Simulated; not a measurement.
**C₃H₇FO: a spread of methods and bases**

How do the results and run time of C₃H₇FO respond when the settings are drawn wide?

Method: the settings change from run to run; program: unnamed code, Gaussian basis.

### Step 1. The relaxed structure

An earlier PBE0-D4 in a triple-zeta def2 set relaxation fixed the geometry.

SMILES `CCOCF`, 12 atoms, charge 0, spin multiplicity 1.

Atoms are counted from 1 here; the program's logs count them from 0.

Bond lengths: C1–C2 1.505 Å, C1–H6 1.091 Å, C1–H7 1.092 Å, C1–H8 1.092 Å, C2–O3 1.421 Å, C2–H9 1.095 Å, C2–H10 1.099 Å, O3–C4 1.361 Å, C4–F5 1.385 Å, C4–H11 1.099 Å, C4–H12 1.091 Å. Angles: C2–C1–H6 110.6°, C2–C1–H7 110.8°, C2–C1–H8 110.1°, H6–C1–H7 108.4°, H6–C1–H8 108.4°, H7–C1–H8 108.5°, C1–C2–O3 108.4°, C1–C2–H9 111.0°, C1–C2–H10 111.0°, O3–C2–H9 109.6°, O3–C2–H10 109.0°, H9–C2–H10 107.8°, C2–O3–C4 114.3°, O3–C4–F5 111.4°, O3–C4–H11 112.1°, O3–C4–H12 107.7°, F5–C4–H11 106.1°, F5–C4–H12 107.6° and more.

### Step 2. wPBEh/STO-3G

This run has charge -1, multiplicity 2, relativity set to scalar, high accuracy.

in.yaml reads:

```yaml
crystal:
  periodic: [false, false, false]
  atoms:
    - {symbol: C, position_ang: [-0.922675, 1.265755, 0.867149]}
    - {symbol: C, position_ang: [0.096176, 0.556581, 0.015713]}
    - {symbol: O, position_ang: [-0.162145, -0.839871, 0.077368]}
    - {symbol: C, position_ang: [0.623586, -1.592086, -0.741155]}
    - {symbol: F, position_ang: [1.930554, -1.637198, -0.286187]}
    - {symbol: H, position_ang: [-0.854758, 0.931869, 1.904044]}
    - {symbol: H, position_ang: [-1.934172, 1.068152, 0.507426]}
    - {symbol: H, position_ang: [-0.749404, 2.343558, 0.840566]}
    - {symbol: H, position_ang: [1.112121, 0.758179, 0.371061]}
    - {symbol: H, position_ang: [0.033833, 0.886522, -1.031085]}
    - {symbol: H, position_ang: [0.668974, -1.184767, -1.761010]}
    - {symbol: H, position_ang: [0.234913, -2.611896, -0.729887]}
basis:
  gaussian: {orbitals: STO-3G}
total_charge: -1
magnetization: {spin_polarized: true, initial_magnetization: 1}
hamiltonian: {xc: {name: wPBEh}, pseudopotentials: {relativity: scalar}}
accuracy: high
```

The run is started by

```bash
$ dft run in.yaml --threads 4 --pin off --events-out ev --progress --plain --max-ram 10444MiB
```

Output:

```text
Functional definition: wPBEh
  name "wPBEh"
  cite "Heyd, Scuseria & Ernzerhof, J. Chem. Phys. 118, 8207 (2003) doi:10.1063/1.1564060"
  cite "Krukau, Vydrov, Izmaylov & Scuseria, J. Chem. Phys. 125, 224106 (2006) doi:10.1063/1.2404663"
  cite "Heyd & Scuseria, J. Chem. Phys. 120, 7274 (2004) doi:10.1063/1.1668634"
  cite "Ernzerhof & Perdew, J. Chem. Phys. 109, 3313 (1998) doi:10.1063/1.476928"
  cite "Perdew, Burke & Ernzerhof, Phys. Rev. Lett. 77, 3865 (1996) doi:10.1103/PhysRevLett.77.3865"
  parent pbe
  parameter a = 0.25
  parameter omega = 0.11/bohr
  exchange = wpbe_x - a*pbe_x_sr(omega) + a*exact_x_sr(omega)
  correlation = pbe_c
668 factors; integrals over basis functions are off by at most 3.4e-9 eV
84 factors; integrals over basis functions are off by at most 3.1e-10 eV
mean field evaluation 1: about -7865.3591 eV, gradient 1.6e1 eV
mean field evaluation 2: about -7862.2033 eV, gradient 2.6e1 eV
mean field evaluation 4: about -7867.5715 eV, gradient 1.8e0 eV
mean field evaluation 8: about -7867.6641 eV, gradient 1.2e-1 eV
mean field evaluation 16: about -7867.6643 eV, gradient 2.4e-4 eV
mean field -7867.66426830 eV, -289.1313289655 hartree, gradient 6.5e-8 eV, S^2 0.752731; 2 other end points of the search recorded, 0 dependent functions left out
reference -7867.66427060 eV, -289.1313290500 hartree; 22, 21 occupied and 10, 11 virtual orbitals, 668 factors
Total energy: -7867.66427060 eV, -289.1313290500 hartree
Relativity: scalar
```

It took 1.1 s on 4 threads of Intel Xeon 6975P-C, shared host.

⟨S²⟩ 0.753.

### Step 3. PBE0/aug-pcseg-2

Options: a point charge of 0.50 e beside it.

in.yaml: that of step 2 with these lines changed.

```diff
@@ -16,6 +16,3 @@
 basis:
-  gaussian: {orbitals: STO-3G}
-total_charge: -1
-magnetization: {spin_polarized: true, initial_magnetization: 1}
-hamiltonian: {xc: {name: wPBEh}, pseudopotentials: {relativity: scalar}}
-accuracy: high
+  gaussian: {orbitals: aug-pcseg-2, point_charges: [{charge: 0.50, position_ang: [5.662, 0.020, -0.286]}]}
+hamiltonian: {xc: {name: PBE0}}
```

Launched as before.

Output:

```text
Functional definition: PBE0
  name "PBE0"
  cite "Adamo & Barone, J. Chem. Phys. 110, 6158 (1999) doi:10.1063/1.478522"
  cite "Perdew, Burke & Ernzerhof, Phys. Rev. Lett. 77, 3865 (1996) doi:10.1103/PhysRevLett.77.3865"
  parent pbe
  parameter a = 0.25
  parameter kappa = 0.804
  parameter beta = 0.06672455060314922
  exchange = (1 - a)*pbe_x(kappa = kappa, mu = beta*pi^2/3) + a*exact_x
  correlation = pbe_c(beta = beta)
1433 factors; their error is unknown
mean field evaluation 1: about -7976.0429 eV, gradient 6.0e1 eV
mean field evaluation 2: about -7973.1736 eV, gradient 6.9e1 eV
mean field evaluation 4: about -7983.6065 eV, gradient 3.9e0 eV
mean field evaluation 8: about -7983.6095 eV, gradient 5.6e-1 eV
mean field evaluation 16: about -7983.6099 eV, gradient 3.9e-5 eV
mean field -7983.60985806 eV, -293.3922507985 hartree, gradient 3.9e-5 eV, S^2 0.000000; 0 other end points of the search recorded, 0 dependent functions left out
reference -7983.60990664 eV, -293.3922525838 hartree; 21, 21 occupied and 370, 370 virtual orbitals, 1433 factors
Total energy: -7983.60990664 eV, -293.3922525838 hartree
```

It took 2.8 s on 4 threads of Intel Xeon 6975P-C, shared host; peak memory 0.97 GiB.

### Step 4. B2PLYP/6-31G

This run has density fitting with cc-pVTZ-jkfit.

in.yaml: that of step 3 with these lines changed.

```diff
@@ -16,3 +16,4 @@
 basis:
-  gaussian: {orbitals: aug-pcseg-2, point_charges: [{charge: 0.50, position_ang: [5.662, 0.020, -0.286]}]}
-hamiltonian: {xc: {name: PBE0}}
+  gaussian: {orbitals: 6-31G, fitting: {mean_field: cc-pVTZ-jkfit}}
+hamiltonian: {xc: {name: B2PLYP}}
+output: {forces: true}
```

Launched as before.

Output, shortened:

```text
Functional definition: B2PLYP
  name "B2PLYP"
  cite "Grimme, J. Chem. Phys. 124, 034108 (2006) doi:10.1063/1.2148954"
  cite "Becke, Phys. Rev. A 38, 3098 (1988) doi:10.1103/PhysRevA.38.3098"
  cite "Lee, Yang & Parr, Phys. Rev. B 37, 785 (1988) doi:10.1103/PhysRevB.37.785"
[...]
605 factors; integrals over basis functions are off by at most 5.3e-3 eV
[...]
mean field -7971.48088091 eV, -292.9465191095 hartree, gradient 2.6e-6 eV, S^2 0.000000; 0 other end points of the search recorded, 0 dependent functions left out
5 core orbitals not correlated: weight in the atoms' cores, before any rotation towards them, 1.000 or more for the frozen orbitals, at most 0.000 for the correlated occupied ones
reference -7971.48099421 eV, -292.9465232734 hartree; 16, 16 occupied and 38, 38 virtual orbitals, 605 factors
second order -17.22918273 eV of doubles, -0.00000000 eV of singles
[...]
Atom 2 at    -0.162145    -0.839871     0.077368 Å, force    -1.246835    -0.380978     0.875526 eV/Å
Atom 3 at     0.623586    -1.592086    -0.741155 Å, force    -0.903303    -1.290799    -1.579927 eV/Å
Atom 4 at     1.930554    -1.637198    -0.286187 Å, force     2.156096    -0.069847     0.667732 eV/Å
Atom 5 at    -0.854758     0.931869     1.904044 Å, force    -0.002506    -0.035561     0.063414 eV/Å
Atom 6 at    -1.934172     1.068152     0.507426 Å, force    -0.066183    -0.025765    -0.019428 eV/Å
Atom 7 at    -0.749404     2.343558     0.840566 Å, force    -0.000458     0.111964     0.009120 eV/Å
Atom 8 at     1.112121     0.758179     0.371061 Å, force     0.052427     0.019290    -0.008146 eV/Å
Atom 9 at     0.033833     0.886522    -1.031085 Å, force     0.021376     0.054363    -0.077724 eV/Å
Atom 10 at     0.668974    -1.184767    -1.761010 Å, force    -0.075971    -0.048618    -0.040173 eV/Å
Atom 11 at     0.234913    -2.611896    -0.729887 Å, force    -0.061089     0.093266    -0.059170 eV/Å
Dipole moment:    -0.199766     0.256887    -0.264266 e Å
```

It took 0.8 s on 4 threads of Intel Xeon 6975P-C, shared host.

Largest force 2.258 eV/Å, dipole 2.01 D.

### Step 5. B97/def2-TZVP

Options: multiplicity 3, restricted open-shell orbitals, coordinates scaled by 0.92, a grid of angular degree 23, the search for lower states set to light.

in.yaml reads:

```yaml
crystal:
  periodic: [false, false, false]
  atoms:
    - {symbol: C, position_ang: [-0.848861, 1.164494, 0.797777]}
    - {symbol: C, position_ang: [0.088482, 0.512055, 0.014456]}
    - {symbol: O, position_ang: [-0.149173, -0.772682, 0.071179]}
    - {symbol: C, position_ang: [0.573699, -1.464720, -0.681862]}
    - {symbol: F, position_ang: [1.776109, -1.506222, -0.263292]}
    - {symbol: H, position_ang: [-0.786377, 0.857319, 1.751720]}
    - {symbol: H, position_ang: [-1.779439, 0.982700, 0.466832]}
    - {symbol: H, position_ang: [-0.689452, 2.156073, 0.773321]}
    - {symbol: H, position_ang: [1.023151, 0.697525, 0.341376]}
    - {symbol: H, position_ang: [0.031126, 0.815601, -0.948598]}
    - {symbol: H, position_ang: [0.615456, -1.089985, -1.620129]}
    - {symbol: H, position_ang: [0.216120, -2.402944, -0.671496]}
basis:
  gaussian: {orbitals: def2-TZVP, final_grid: {core_spheres: 8, valence_spheres: 7, degree: 23}}
magnetization: {spin_polarized: false, initial_magnetization: 2}
hamiltonian: {xc: {name: B97}}
scf: {lower_state_search: light}
```

Same command.

Output, shortened:

```text
Functional definition: B97
  name "B97"
  cite "Becke, J. Chem. Phys. 107, 8554 (1997) doi:10.1063/1.475007"
[...]
      + integral(e_c_pw_opposite_spin*poly(b97_u_opposite, cos0, cos1, cos2))
1155 factors; their error is unknown
[...]
mean field -7978.34930233 eV, -293.1989289411 hartree, gradient 1.3e-5 eV, S^2 2.000000; 6 other end points of the search recorded, 0 dependent functions left out
reference -7978.34934981 eV, -293.1989306859 hartree; 22, 20 occupied and 175, 177 virtual orbitals, 1155 factors
Total energy: -7978.34934981 eV, -293.1989306859 hartree
```

It took 7 s on 4 threads of Intel Xeon 6975P-C, shared host; peak memory 0.69 GiB.

### Step 6. HSE06/def2-mTZVP

This run has coordinates scaled by 1.05, D3(BJ) with three-body dispersion.

in.yaml reads:

```yaml
crystal:
  periodic: [false, false, false]
  atoms:
    - {symbol: C, position_ang: [-0.968809, 1.329042, 0.910506]}
    - {symbol: C, position_ang: [0.100984, 0.584410, 0.016499]}
    - {symbol: O, position_ang: [-0.170252, -0.881865, 0.081237]}
    - {symbol: C, position_ang: [0.654765, -1.671691, -0.778212]}
    - {symbol: F, position_ang: [2.027081, -1.719058, -0.300496]}
    - {symbol: H, position_ang: [-0.897496, 0.978462, 1.999246]}
    - {symbol: H, position_ang: [-2.030881, 1.121559, 0.532797]}
    - {symbol: H, position_ang: [-0.786874, 2.460735, 0.882594]}
    - {symbol: H, position_ang: [1.167727, 0.796088, 0.389614]}
    - {symbol: H, position_ang: [0.035524, 0.930849, -1.082639]}
    - {symbol: H, position_ang: [0.702422, -1.244005, -1.849060]}
    - {symbol: H, position_ang: [0.246658, -2.742490, -0.766381]}
basis:
  gaussian: {orbitals: def2-mTZVP}
hamiltonian: {xc: {name: HSE06}, dispersion: d3bjatm}
```

Launched as before.

Output, shortened:

```text
Functional definition: HSE06
  name "HSE06"
  cite "Heyd, Scuseria & Ernzerhof, J. Chem. Phys. 118, 8207 (2003) doi:10.1063/1.1564060"
  cite "Krukau, Vydrov, Izmaylov & Scuseria, J. Chem. Phys. 125, 224106 (2006) doi:10.1063/1.2404663"
  cite "Heyd & Scuseria, J. Chem. Phys. 120, 7274 (2004) doi:10.1063/1.1668634"
  cite "Ernzerhof & Perdew, J. Chem. Phys. 109, 3313 (1998) doi:10.1063/1.476928"
  cite "Perdew, Burke & Ernzerhof, Phys. Rev. Lett. 77, 3865 (1996) doi:10.1103/PhysRevLett.77.3865"
  parent pbe
[...]
  # The whole range is PBE's own exchange, as in plane waves. The composition of these papers is wPBEh.
[...]
1155 factors; their error is unknown
129 factors; integrals over basis functions are off by at most 3.2e-7 eV
[...]
mean field -7981.95616474 eV, -293.3314786900 hartree, gradient 3.0e-5 eV, S^2 0.000000; 0 other end points of the search recorded, 0 dependent functions left out
reference -7981.95620642 eV, -293.3314802216 hartree; 21, 21 occupied and 100, 100 virtual orbitals, 1155 factors
Total energy: -7982.06217929 eV, -293.3353746530 hartree
```

It took 0.6 s on 4 threads of Intel Xeon 6975P-C, shared host.

(Continued in part 2 of 2.)
